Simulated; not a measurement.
System: HfO2 (P2₁/c, No. 14). Method: PBEsol (plane waves, PAW).

Settings: plane-wave cutoff 500 eV, 6×6×6 k mesh, gaussian smearing 0.02 eV, scalar-relativistic PAW data made under PBE.

Cell (relaxed at this level):

```yaml
crystal:
  lattice:
    - [0.00000, 5.09561, 0.01907]
    - [5.17660, 0.00000, 0.00000]
    - [0.00000, -0.86123, -5.20058]
  atoms:
    - { symbol: Hf, position: [0.72283, 0.95692, 0.79187] }
    - { symbol: Hf, position: [0.27717, 0.45692, 0.70813] }
    - { symbol: Hf, position: [0.27717, 0.04308, 0.20813] }
    - { symbol: Hf, position: [0.72283, 0.54308, 0.29187] }
    - { symbol: O, position: [0.92883, 0.66286, 0.65900] }
    - { symbol: O, position: [0.07117, 0.16286, 0.84100] }
    - { symbol: O, position: [0.07117, 0.33714, 0.34100] }
    - { symbol: O, position: [0.92883, 0.83714, 0.15900] }
    - { symbol: O, position: [0.55292, 0.24183, 0.52005] }
    - { symbol: O, position: [0.44708, 0.74183, 0.97995] }
    - { symbol: O, position: [0.44708, 0.75817, 0.47995] }
    - { symbol: O, position: [0.55292, 0.25817, 0.02005] }
```

### Question
Predict the band gap.

### Answer

- band gap = 3.97 eV (on the SCF k mesh)

Measured, for comparison: band gap 5.7 eV (temperature not stated, not corrected to a static lattice, sources range from 5.70 to 5.84; as tabulated in Choudhary et al. (2018), arXiv:1804.01032).

Spin–orbit coupling is not included.
